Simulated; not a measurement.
### Question
CuCl (zinc blende, F-43m) is relaxed with plane-wave PAW PBEsol. What lattice parameters of the conventional cell result?

### Answer
a = 5.290 Å.

### Question
Is it a metal or does it have a gap at this level?

### Answer
A gap of 0.55 eV, direct.

Measured, for comparison: gap (eV) 3.39 [0 K or low temperature; 2 K; as given in arXiv:1206.3780] against 0.55; a (Å) 5.409 [0 K or low temperature; extrapolated to low temperature; as given in arXiv:1206.3780] against 5.290. The calculation is for a static lattice.

The cell was relaxed with PBEsol under the symmetry of its start. No spin polarisation was allowed.

Potentials: the earlier of the program's two PAW sets. The files were generated under PBE; for other functionals the program regenerates the frozen cores, and for LDA and PBEsol the local potential too.
